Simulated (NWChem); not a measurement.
# One shape, several levels: C2H3N (acetonitrile)

We compute a comparison of 4 runs (HF/STO-3G, HF/3-21G, B3LYP/6-31G*, M06-2X/pcseg-2) of C2H3N (acetonitrile). 

Program for the calculation: NWChem 7.3.0.

**Experimental background.**

The values are for the free molecule in the gas phase, and each $\pm$ is one standard deviation. The rotational lines were measured on low-pressure vapour in absorption cells [1][2].

For the main isotopologue, the ground-state constant $B_0$ is $9198.899134 \pm 0.000011$ MHz [1] or $9198.899167 \pm 0.000011$ MHz [2]. The two differ by three times the quoted error, which is immaterial for a calculation. The axial constant $A_0$ is 158099 MHz [2].

$B_0$ is averaged over zero-point motion, whereas an optimised geometry gives the equilibrium constant $B_e$. One part of the difference can be read from experiment: exciting the CCN bend $\nu_8$ raises $B$ by $27.530277 \pm 0.000049$ MHz [2]. As this mode is doubly degenerate, its zero-point motion alone lifts $B_0$ by about 28 MHz to first order. The other modes contribute too, so this is not the whole correction.

Isotopic substitution tests the geometry atom by atom. $B_0$ is 9194.349983 MHz for CH$_3$$^{13}$CN, 8933.309412 MHz for $^{13}$CH$_3$CN and 8922.038611 MHz for CH$_3$C$^{15}$N, all to better than 0.0001 MHz [1]. The nitrile carbon lies close to the centre of mass, so replacing it changes $B_0$ by only 4.55 MHz, against 265.59 MHz for the methyl carbon. The asymmetric top CH$_2$DCN has $A_0 = 121074.677 \pm 0.020$, $B_0 = 8759.19794 \pm 0.00023$ and $C_0 = 8608.54255 \pm 0.00024$ MHz, in Watson's S reduction [1].

The $^{14}$N quadrupole coupling $eQq$ along the symmetry axis is $-4.22324 \pm 0.0011$ MHz [1] or $-4.22308 \pm 0.0011$ MHz [2]. The fit in [1] relies on earlier hyperfine data, so the closeness of the two values should not be read as independent confirmation. To compare it with a computed field gradient, a value for the nuclear quadrupole moment must be chosen.

The bend $\nu_8$ lies at $365.024365 \pm 0.000009$ cm$^{-1}$ [2]. Its overtone is split into an $l=0$ level at $716.75042 \pm 0.00013$ cm$^{-1}$ and an $l=2$ level at $739.148225 \pm 0.000056$ cm$^{-1}$ [2]. A harmonic calculation places both at exactly twice the fundamental; the measured levels lie about 13 cm$^{-1}$ below and 9 cm$^{-1}$ above that point, so the splitting of 22.40 cm$^{-1}$ tests only an anharmonic treatment. The CC stretch $\nu_4$ at 920.290 cm$^{-1}$ and the CH$_3$ rock $\nu_7$ at 1041.855 cm$^{-1}$ are quoted from earlier work [2]. These two are anharmonic fundamentals, so computed harmonic frequencies should come out somewhat higher.

Sources

[1] "Rotational spectra of isotopic species of methyl cyanide, CH$_3$CN, in their ground vibrational states up to terahertz frequencies" (2009, arXiv:0910.3111)
[2] "Rotational spectroscopy as a tool to investigate interactions between vibrational polyads in symmetric top molecules: low-lying states $v_8 \le 2$ of methyl cyanide, CH$_3$CN" (2015, arXiv:1502.06867)

The runs below aren't set against these values.

**1. The structure to begin with**

C2H3N has 6 atoms, charge 0, and is taken as a singlet. As SMILES, `CC#N`. The shape is that of a PBE0-D4/def2-TZVP optimisation.

Bond lengths: C1–C2 1.449 Å, C2–N3 1.149 Å, C1–H4 1.091 Å, C1–H5 1.091 Å, C1–H6 1.091 Å. Angles: C1–C2–N3 180.0°, C2–C1–H4 110.1°, C2–C1–H5 110.1°, C2–C1–H6 110.1°, H4–C1–H5 108.8°, H4–C1–H6 108.8°, H5–C1–H6 108.8°.

**2. Energy and gradient at HF/STO-3G (run 1)**

The input, run.py:

```python
from ase import Atoms
from ase.calculators.nwchem import NWChem

mol = Atoms('CCNHHH', positions=[
    [-0.280940, 0.335300, -0.214270],
    [0.554920, -0.662210, 0.423280],
    [1.217610, -1.453160, 0.928690],
    [0.116120, 0.582760, -1.199830],
    [-1.297020, -0.044950, -0.329220],
    [-0.310690, 1.242250, 0.391350],
])

calc = NWChem(
    label='test',
    theory='scf',
    memory='2200 mb',
    basis='STO-3G',
    basispar='spherical bse',
    scf={'nopen': '0', 'rhf': None, 'thresh': '1e-08', 'maxiter': '80'},
)
mol.calc = calc

forces = mol.get_forces()
e = mol.get_potential_energy()
print(f"E = {e:.6f} eV")
print("forces (eV/A):")
for s, f in zip(mol.symbols, forces):
    print(f"{s:2s} {f[0]:10.5f} {f[1]:10.5f} {f[2]:10.5f}")
print("dipole (e A):", mol.get_dipole_moment().round(4))
```

The run is started by

```sh
export ASE_NWCHEM_COMMAND="nwchem PREFIX.nwi > PREFIX.nwo"
python run.py
```

The log of the run:

```text
E = -3544.836621 eV
forces (eV/A):
C    -0.94298    1.12501   -0.71945
C     0.46604   -0.55613    0.35548
N     0.49298   -0.58822    0.37610
H    -0.07749    0.00771    0.09230
H     0.08855    0.08156   -0.01003
H    -0.02710   -0.06999   -0.09446
dipole (e A): [-0.3667  0.4376 -0.2797]
```

The calculator wrote test.nwi:

```
title "test"

permanent_dir test

scratch_dir test

start test

geometry units angstrom nocenter noautosym noautoz
  C  -2.8094000000000002e-01 3.3529999999999999e-01 -2.1426999999999999e-01
  C  5.5491999999999997e-01 -6.6220999999999997e-01 4.2327999999999999e-01
  N  1.2176100000000001e+00 -1.4531600000000000e+00 9.2869000000000002e-01
  H  1.1612000000000000e-01 5.8275999999999994e-01 -1.1998300000000000e+00
  H  -1.2970200000000001e+00 -4.4949999999999997e-02 -3.2922000000000001e-01
  H  -3.1069000000000002e-01 1.2422500000000001e+00 3.9134999999999998e-01
end

memory 2200 mb

basis spherical bse noprint
   * library STO-3G
end

scf
  nopen 0
  rhf
  thresh 1e-08
  maxiter 80
end

task scf gradient
```

test.nwo:

```text
Northwest Computational Chemistry Package (NWChem) 7.3.0
             --------------------------------------------------------

           Job information
           ---------------

    nwchem branch   = 7.3.0
    use scalapack   = T
    input           = test.nwi
    prefix          = test.
    data base       = test/test.db
    status          = startup
    nproc           =        1

           Memory information
           ------------------

[... 5 lines left out ...]
    hardfail = no
[... 130 lines left out ...]
         Quadratically convergent ROHF
[... 15 lines left out ...]
       Final RHF  results
[... 4 lines left out ...]
      Two-electron energy =    103.406754979234
[... 27 lines left out ...]
                       ROHF Final Molecular Orbital Analysis
[... 195 lines left out ...]
                 ----------------------------------------
                 |  Time  |  1-e(secs)   |  2-e(secs)   |
                 ----------------------------------------
                 |  CPU   |       0.00   |       0.08   |
                 ----------------------------------------
                 |  WALL  |       0.00   |       0.08   |
                 ----------------------------------------

 Task  times  cpu:        0.7s     wall:        0.7s
 Total times  cpu:        0.7s     wall:        0.7s
```

Run time: 2 s. Hardware: 1 thread of Intel Xeon Platinum 8259CL at 2.50GHz (Skylake/Cascade Lake), shared host; peak memory 0.1 GiB.

**3. Energy and forces at HF/3-21G (run 2)**

The input, nw.nw:

```
start nw
title "C2H3N hf"
memory stack 880 mb heap 220 mb global 1100 mb

geometry units angstroms noautosym nocenter noautoz
   C     -0.280940     0.335300    -0.214270
   C      0.554920    -0.662210     0.423280
   N      1.217610    -1.453160     0.928690
   H      0.116120     0.582760    -1.199830
   H     -1.297020    -0.044950    -0.329220
   H     -0.310690     1.242250     0.391350
end

basis spherical bse
   * library 3-21G
end

scf
   thresh 1e-08
   maxiter 80
end

task scf gradient
```

The run is started by

```sh
nwchem nw.nw > nw.out
```

The log of the run:

```text
[...]
  functions       =    33
[...]
  wavefunction    = RHF
[...]
         Total SCF energy =   -131.191353006547
      One-electron energy =   -292.603415100064
      Two-electron energy =    102.656861082874
 Nuclear repulsion energy =     58.755201010644
        Time for solution =      0.6s
[...]
                         RHF ENERGY GRADIENTS
    atom               coordinates                        gradient
                 x          y          z           x          y          z
   1 C      -0.530900   0.633625  -0.404912    0.005468  -0.006521   0.004173
   2 C       1.048647  -1.251395   0.799883   -0.019255   0.022983  -0.014684
   3 N       2.300949  -2.746074   1.754970    0.016221  -0.019365   0.012368
   4 H       0.219435   1.101257  -2.267350    0.002548   0.000908  -0.005111
   5 H      -2.451012  -0.084943  -0.622136   -0.005189  -0.002530  -0.000344
   6 H      -0.587119   2.347512   0.739544    0.000207   0.004524   0.003597
[...]
```

Run time: 1.3 s. Hardware: 1 thread of Intel Xeon Platinum 8259CL at 2.50GHz (Skylake/Cascade Lake), shared host; peak memory 0.099 GiB.

Run 3 isn't shown in full; the table further down has it.

**4. Energy and gradient at M06-2X/pcseg-2 (run 4)**

The input, sp.nw:

```
START sp
memory 2200 mb
GEOMETRY units angstroms noautosym nocenter noautoz
  C       -0.280940       0.335300      -0.214270
  C        0.554920      -0.662210       0.423280
  N        1.217610      -1.453160       0.928690
  H        0.116120       0.582760      -1.199830
  H       -1.297020      -0.044950      -0.329220
  H       -0.310690       1.242250       0.391350
END
BASIS "ao basis" spherical bse
  * library pcseg-2
END
DFT
  xc m06-2x
  grid fine
  convergence energy 1e-08
  maxiter 100
  mulliken
  print medium
END
TASK dft gradient
```

The run is started by

```sh
nwchem sp.nw > sp.out
```

The log of the run:

```text
[...]
          Wavefunction type:  closed shell.
          No. of atoms     :     6
          No. of electrons :    22
[...]
          Charge           :     0
          Spin multiplicity:     1
[...]
          AO basis - number of functions:   132
[...]
              XC Information
              --------------
                       M06-2X Method XC Functional
                     Hartree-Fock (Exact) Exchange  0.540
                        M06-2X Exchange Functional  1.000
                      M06-2X Correlation Potential  1.000
[...]
 d= 0,ls=0.0,diis     1   -132.6704931511 -1.91D+02  6.73D-03  5.79D-01     6.8
[...]
 d= 0,ls=0.0,diis    10   -132.7491841972 -1.66D-09  2.09D-07  1.71D-09    50.3
         Total DFT energy =     -132.749184197192
      One electron energy =     -294.097303030235
           Coulomb energy =      121.350799681635
    Exchange-Corr. energy =      -18.757881859235
 Nuclear repulsion energy =       58.755201010644
[...]
  wavefunction    = closed shell
                         DFT ENERGY GRADIENTS
    atom               coordinates                        gradient
                 x          y          z           x          y          z
   1 C      -0.530900   0.633625  -0.404912    0.004645  -0.005520   0.003536
   2 C       1.048647  -1.251395   0.799883   -0.008483   0.010125  -0.006470
   3 N       2.300949  -2.746074   1.754970    0.005700  -0.006806   0.004346
   4 H       0.219435   1.101257  -2.267350    0.000562   0.000715  -0.002044
   5 H      -2.451012  -0.084943  -0.622136   -0.002159  -0.000496  -0.000374
   6 H      -0.587119   2.347512   0.739544   -0.000265   0.001983   0.001006
[...]
```

It took 70 s on 1 thread of Intel Xeon Platinum 8259CL at 2.50GHz (Skylake/Cascade Lake), shared host; peak memory 0.13 GiB.

**5. All runs side by side**

| run | level | iteration cap | module | energy (Eh) | dipole moment (D) | HOMO energy (eV) | LUMO energy (eV) | wall time |
| --- | --- | --- | --- | --- | --- | --- | --- | --- |
| 1 | HF/STO-3G | 80 | scf | -130.270344 | 3.05 | -11.11 | 9.82 | 2 s |
| 2 | HF/3-21G | 80 | scf | -131.191353 | 3.89 | -12.52 | 5.85 | 1.3 s |
| 3 | B3LYP/6-31G* (spherical functions) | 100 | dft | -132.751052 | 3.79 | -8.92 | 1.11 | 18 s |
| 4 | M06-2X/pcseg-2 | 100 | dft | -132.749184 | 4.01 | -10.88 | 0.60 | 70 s |

**6. Outcome**

| quantity | value |
| --- | --- |
| run 4: total energy | -132.74918 Eh |
| run 4: dipole moment | 4.01 D |
| run 4: HOMO energy | -10.88 eV |
| run 4: LUMO energy | 0.60 eV |
| run 4: HOMO–LUMO gap | 11.48 eV |
| run 4: largest force on an atom | 0.756 eV/Å |

**Reading.** The dipole moment (its size) runs from 3.05 D (HF/STO-3G) to 4.01 D (M06-2X/pcseg-2). The two ends differ in method and basis. The HOMO–LUMO gap runs from 10.03 eV (B3LYP/6-31G*) to 20.93 eV (HF/STO-3G). Totals of different functionals can't be ranked against each other. In run 1 the basis is minimal, so the values are rough. All runs together took 91 s, the longest 70 s.
